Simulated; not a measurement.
**BP+ (quartet): correlated methods under varied settings at distance B1–P2 = 2.956 Å**

What do other methods and options give for BP+ (quartet) at this geometry, and how long do they take?

Program: an electronic-structure code, Gaussian basis. Level of theory: the settings change from run to run. These are calculated values, not measurements.

15 further runs of the same task are left out: 9 that didn't finish, 6 set aside as unsound or not needed. Runs told in other sessions of the task aren't counted.

### 1 The geometry

The geometry derives from a PBE0/def2-TZVP stationary point (not a proven minimum). One bond is set to the value named and the two fragments are kept rigid.

2 atoms, charge 1, spin multiplicity 4.

Atoms are counted from 1 here; the program's logs count them from 0.

No contacts short enough for the rule that draws bonds.

Geometry (Å):

```csv
atom,x (Å),y (Å),z (Å)
B1,0.00000,0.00000,0.00000
P2,0.00000,0.00000,2.95600
```

### 2 NEVPT2(3,5)/6-31G

Input file in.yaml:

```yaml
crystal:
  periodic: [false, false, false]
  atoms:
    - {symbol: B, position_ang: [0.000000, 0.000000, 0.000000]}
    - {symbol: P, position_ang: [0.000000, 0.000000, 2.956000]}
basis:
  gaussian: {orbitals: 6-31G}
total_charge: 1
magnetization: {spin_polarized: false, initial_magnetization: 3}
correlation: {method: sc_nevpt2, electrons: valence, active_space: {window: {electrons: 3, orbitals: 5}}}
accuracy: high
output: {forces: true}
```

On the command line:

```console
$ dft run in.yaml --threads 1 --pin off --events-out ev --progress --plain --max-ram 2393MiB
```

Standard output:

```text
Functional definition: HF
  name "HF"
  cite "Fock, Z. Phys. 61, 126 (1930) doi:10.1007/BF01340294"
  parent pbe
  exchange = exact_x
  correlation = 0
444 factors; integrals over basis functions are off by at most 3.6e-9 eV
mean field evaluation 1: about -9929.5935 eV, gradient 8.6e0 eV
mean field evaluation 2: about -9929.6222 eV, gradient 8.5e0 eV
mean field evaluation 4: about -9930.3782 eV, gradient 1.7e0 eV
mean field evaluation 8: about -9930.4177 eV, gradient 2.1e-1 eV
mean field evaluation 16: about -9930.4194 eV, gradient 2.2e-8 eV
mean field -9930.41940053 eV, -364.9361818894 hartree, gradient 2.5e-8 eV, S^2 3.750000; 0 other end points of the search recorded, 0 dependent functions left out
reference -9930.41940053 eV, -364.9361818894 hartree; 11, 8 occupied and 11, 14 virtual orbitals, 444 factors
state -9930.47462800 eV, -364.9382114617 hartree
state -9930.47462800 eV, -364.9382114617 hartree; corrected -9931.58223180 eV, -364.9789151503 hartree
the calculation of the forces begins
Total energy: -9931.58223180 eV, -364.9789151503 hartree
Atom 0 at     0.000000     0.000000     0.000000 Å, force    -0.000000     0.000000     0.507691 eV/Å
Atom 1 at     0.000000     0.000000     2.956000 Å, force     0.000000    -0.000000    -0.507691 eV/Å
Dipole moment:     0.000000     0.000000    -1.358687 e Å
```

Wall time 1.1 s (1 thread of Intel Xeon at 2.80GHz, shared host).

From the report: 4 determinants; active occupations 1.00, 1.00, 1.00, 0.00, 0.00.

### 3 MP2 on ROHF/aug-cc-pVDZ

Input file in.yaml:

```yaml
crystal:
  periodic: [false, false, false]
  atoms:
    - {symbol: B, position_ang: [0.000000, 0.000000, 0.000000]}
    - {symbol: P, position_ang: [0.000000, 0.000000, 2.956000]}
basis:
  gaussian: {orbitals: aug-cc-pVDZ}
total_charge: 1
magnetization: {spin_polarized: false, initial_magnetization: 3}
correlation: {method: mp2, electrons: all}
```

Launched as before.

Standard output:

```text
Functional definition: HF
  name "HF"
  cite "Fock, Z. Phys. 61, 126 (1930) doi:10.1007/BF01340294"
  parent pbe
  exchange = exact_x
  correlation = 0
510 factors; integrals over basis functions are off by at most 6.6e-4 eV
mean field evaluation 1: about -9930.5243 eV, gradient 7.5e0 eV
mean field evaluation 2: about -9930.5258 eV, gradient 7.5e0 eV
mean field evaluation 4: about -9931.1215 eV, gradient 1.4e0 eV
mean field evaluation 8: about -9931.1435 eV, gradient 1.3e-1 eV
mean field -9931.14418134 eV, -364.9628170930 hartree, gradient 1.8e-6 eV, S^2 3.750000; 0 other end points of the search recorded, 0 dependent functions left out
mean field evaluation 16: about -9930.2493 eV, gradient 8.3e0 eV
mean field evaluation 32: about -9931.2090 eV, gradient 5.4e-1 eV
reference -9931.14418134 eV, -364.9628170930 hartree; 11, 8 occupied and 39, 42 virtual orbitals, 510 factors
second order -3.09583274 eV of doubles, -0.01919342 eV of singles
Total energy: -9934.25920750 eV, -365.0772921927 hartree
```

It took 0.81 s on 1 thread of Intel Xeon at 2.80GHz, shared host.

### 4 NEVPT2(3,5)/cc-pVDZ

Input file in.yaml:

```yaml
crystal:
  periodic: [false, false, false]
  atoms:
    - {symbol: B, position_ang: [0.000000, 0.000000, 0.000000]}
    - {symbol: P, position_ang: [0.000000, 0.000000, 2.956000]}
basis:
  gaussian: {orbitals: cc-pVDZ}
total_charge: 1
magnetization: {spin_polarized: false, initial_magnetization: 3}
correlation: {method: sc_nevpt2, electrons: outside_noble_gas, active_space: {window: {electrons: 3, orbitals: 5}}}
output: {forces: true}
```

Same command.

Standard output (excerpt; [...] marks lines left out):

```text
Functional definition: HF
  name "HF"
  cite "Fock, Z. Phys. 61, 126 (1930) doi:10.1007/BF01340294"
  parent pbe
[...]
325 factors; integrals over basis functions are off by at most 1.2e-3 eV
[...]
mean field -9931.08190749 eV, -364.9605285710 hartree, gradient 2.4e-6 eV, S^2 3.750000; 0 other end points of the search recorded, 0 dependent functions left out
reference -9931.08190749 eV, -364.9605285710 hartree; 11, 8 occupied and 21, 24 virtual orbitals, 325 factors
state -9931.21143339 eV, -364.9652885603 hartree
state -9931.21143339 eV, -364.9652885603 hartree; corrected -9933.90776617 eV, -365.0643769621 hartree
state -9931.20529990 eV, -364.9650631587 hartree
state -9931.20529990 eV, -364.9650631587 hartree; corrected -9933.85285520 eV, -365.0623590214 hartree
state -9931.21143339 eV, -364.9652885603 hartree; corrected -9933.90776617 eV, -365.0643769621 hartree
the orbitals are reached from a further start. From the first start the search ends at -9931.20529990 eV, -364.9650631587 hartree
[...]
Total energy: -9933.90776617 eV, -365.0643769621 hartree
Atom 0 at     0.000000     0.000000     0.000000 Å, force     0.000000    -0.000000     0.743329 eV/Å
Atom 1 at     0.000000     0.000000     2.956000 Å, force    -0.000000     0.000000    -0.743329 eV/Å
Dipole moment:     0.000000    -0.000000    -1.326744 e Å
```

Run time: 1.6 s. Hardware: 1 thread of Intel Xeon at 2.80GHz, shared host.

From the report: 3 determinants; active occupations 1.00, 1.00, 1.00, 0.00, 0.00.

### 5 CCSD on ROHF/cc-pVDZ

Changes to in.yaml since step 4:

```diff
@@ -9,3 +9,4 @@
 magnetization: {spin_polarized: false, initial_magnetization: 3}
-correlation: {method: sc_nevpt2, electrons: outside_noble_gas, active_space: {window: {electrons: 3, orbitals: 5}}}
+correlation: {method: ccsd, electrons: all}
+scf: {omitted_lower_state_checks: [cluster_reference]}
 output: {forces: true}
```

Launched as before.

Standard output (excerpt; [...] marks lines left out):

```text
Functional definition: HF
  name "HF"
  cite "Fock, Z. Phys. 61, 126 (1930) doi:10.1007/BF01340294"
  parent pbe
[...]
325 factors; integrals over basis functions are off by at most 1.2e-3 eV
[...]
mean field -9931.08190749 eV, -364.9605285710 hartree, gradient 2.4e-6 eV, S^2 3.750000; 0 other end points of the search recorded, 0 dependent functions left out
reference -9931.08190749 eV, -364.9605285710 hartree; 11, 8 occupied and 21, 24 virtual orbitals, 325 factors
second order -2.97474271 eV of doubles, -0.01778952 eV of singles
cycle   1  -3.70658986 eV  change   -7.1e-1 eV  update   8.7e-2
[...]
cycle  15  -4.13892968 eV  change    1.4e-6 eV  update   8.1e-7
[...]
Total energy: -9935.22083717 eV, -365.1126314313 hartree
Atom 0 at     0.000000     0.000000     0.000000 Å, force    -0.000000     0.000000     0.734613 eV/Å
Atom 1 at     0.000000     0.000000     2.956000 Å, force     0.000000     0.000000    -0.734613 eV/Å
Dipole moment:    -0.000000     0.000000    -1.327980 e Å
Checks for a lower state left out: cluster_reference
```

Wall time 1.9 s (1 thread of Intel Xeon at 2.80GHz, shared host).

From the report: correlation -4.1389 eV; T1 0.017; largest double amplitude 0.12.

### 6 CASSCF(3,5)/cc-pVDZ

Changes to in.yaml since step 5:

```diff
@@ -9,4 +9,4 @@
 magnetization: {spin_polarized: false, initial_magnetization: 3}
-correlation: {method: ccsd, electrons: all}
-scf: {omitted_lower_state_checks: [cluster_reference]}
+correlation: {active_space: {window: {electrons: 3, orbitals: 5}, states: [{multiplicity: 4, weights: [1, 1]}]}}
+scf: {lower_state_search: full}
 output: {forces: true}
```

Same command.

Standard output (excerpt; [...] marks lines left out):

```text
Functional definition: HF
  name "HF"
  cite "Fock, Z. Phys. 61, 126 (1930) doi:10.1007/BF01340294"
  parent pbe
[...]
570 factors; integrals over basis functions are off by at most 1.9e-7 eV
[...]
mean field -9931.08191949 eV, -364.9605290123 hartree, gradient 2.5e-6 eV, S^2 3.750000; 6 other end points of the search recorded, 0 dependent functions left out
reference -9931.08191949 eV, -364.9605290123 hartree; 11, 8 occupied and 21, 24 virtual orbitals, 570 factors
state -9930.82869762 eV, -364.9512232802 hartree
state -9928.58008644 eV, -364.8685883433 hartree
[...]
Total energy: -9929.70439203 eV, -364.9099058118 hartree
Atom 0 at     0.000000     0.000000     0.000000 Å, force     0.000000    -0.000000     0.542090 eV/Å
Atom 1 at     0.000000     0.000000     2.956000 Å, force    -0.000000     0.000000    -0.542090 eV/Å
Dipole moment:     0.000035     0.004295    -0.391604 e Å
```

Run time: 1.5 s. Hardware: 1 thread of Intel Xeon at 2.80GHz, shared host.

From the report: 10 determinants; active occupations (of the averaged states) 1.00, 1.00, 0.50, 0.50, 0.01.

### 7 NEVPT2(5,9)/def2-mTZVP

Input file in.yaml:

```yaml
crystal:
  periodic: [false, false, false]
  atoms:
    - {symbol: B, position_ang: [0.000000, 0.000000, 0.000000]}
    - {symbol: P, position_ang: [0.000000, 0.000000, 2.956000]}
basis:
  gaussian: {orbitals: def2-mTZVP}
total_charge: 1
magnetization: {spin_polarized: false, initial_magnetization: 3}
correlation: {method: sc_nevpt2, electrons: valence, active_space: {window: {electrons: 5, orbitals: 9}}}
scf: {lower_state_search: light}
```

Same command.

Standard output:

```text
Functional definition: HF
  name "HF"
  cite "Fock, Z. Phys. 61, 126 (1930) doi:10.1007/BF01340294"
  parent pbe
  exchange = exact_x
  correlation = 0
346 factors; integrals over basis functions are off by at most 4.3e-4 eV
mean field evaluation 1: about -9930.4365 eV, gradient 8.2e0 eV
mean field evaluation 2: about -9930.4387 eV, gradient 8.3e0 eV
mean field evaluation 4: about -9931.0694 eV, gradient 1.5e0 eV
mean field evaluation 8: about -9931.0992 eV, gradient 4.5e-3 eV
mean field -9931.09924561 eV, -364.9611657354 hartree, gradient 2.0e-6 eV, S^2 3.750000; 0 other end points of the search recorded, 0 dependent functions left out
reference -9931.09924561 eV, -364.9611657354 hartree; 11, 8 occupied and 30, 33 virtual orbitals, 346 factors
state -9932.73450399 eV, -365.0212603726 hartree
state -9932.73450399 eV, -365.0212603726 hartree; corrected -9934.54113608 eV, -365.0876528769 hartree
Total energy: -9934.54113608 eV, -365.0876528769 hartree
```

Wall time 2.6 s (1 thread of Intel Xeon at 2.80GHz, shared host).

From the report: 304 determinants; active occupations 1.84, 1.00, 1.00, 1.00, 0.06, 0.06, 0.05, 0.00, 0.00.

### 8 The runs in one table

Where basis and cores are those of an earlier FCI/cc-pVDZ run (-9935.1534 eV), and the records show the same count of frozen orbitals and kind of state, the miss against it is given; a blank cell means that this couldn't be shown.

```csv
level,correlated,functions,energy (eV),from FCI (meV),time
"NEVPT2(3,5)/6-31G",valence,22,-9931.5822,,1.1 s
MP2 on ROHF/aug-cc-pVDZ,all,50,-9934.2592,,0.81 s
"NEVPT2(3,5)/cc-pVDZ",outside noble gas,32,-9933.9078,1245.6,1.6 s
CCSD on ROHF/cc-pVDZ,all,32,-9935.2208,,1.9 s
"CASSCF(3,5)/cc-pVDZ (mean of several states)",,32,-9929.7044,,1.5 s
"NEVPT2(5,9)/def2-mTZVP",valence,41,-9934.5411,,2.6 s
```

### 9 Summary of results

```
quantity                            value
    runs                                6
quickest  MP2 on ROHF/aug-cc-pVDZ, 0.81 s
 slowest    NEVPT2(5,9)/def2-mTZVP, 2.6 s
```

**Reading.** Total energies in different bases, with other cores or another treatment of relativity can't be set against each other. NEVPT2(5,9)/def2-mTZVP took 3 times as long as MP2 on ROHF/aug-cc-pVDZ; the jobs differ in more than the method.
